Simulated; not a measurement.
## Os, first-principles data

Os:
```
CELL_PARAMETERS angstrom
      2.72856     0.00000     0.00000
     -1.36428     2.36300     0.00000
      0.00000     0.00000     4.30955
ATOMIC_POSITIONS crystal
  Os 0.33333 0.66667 0.75000
  Os 0.66667 0.33333 0.25000
```

Space group P6_3/mmc (No. 194), hcp (Mg type); conventional cell a = b = 2.729 Å, c = 4.310 Å, α = β = 90.00°, γ = 120.00°.

Method: DFT-PBEsol with PAW potentials. The cell and atoms are relaxed at this level. Other levels are named where they apply.

Cell and energy:

```yaml
volume_per_atom: 13.89 Å³
density: 22.74 g/cm³
```

Electronic structure:

```yaml
electronic_character: metallic (no gap)
Density of states at the Fermi level: 0.59 states/eV per atom (mean over ±0.08 eV)
```

Measured values beside these (the calculation is for a static lattice, so differences also hold thermal and zero-point effects unless the basis says static lattice):

```tsv
quantity	measured	PBEsol	basis and source
V (Å³/atom)	13.85	13.89	static lattice; 0 K; as given in K. Lejaeghere, V. Van Speybroeck, G. Van Oost et al., Critical reviews in solid state and materials sciences (2013), arXiv:1204.2733
```

The cell was relaxed with PBEsol under the symmetry of its start. The run is not spin-polarised. Axis ratios of metals converge slowly with the k-mesh, so a and c are less sure than the volume. Scalar-relativistic: spin–orbit coupling is off unless named, which matters more the heavier the elements.

Potentials: the earlier of the program's two PAW sets. The files were generated under PBE; for other functionals the program regenerates the frozen cores, and for LDA and PBEsol the local potential too.
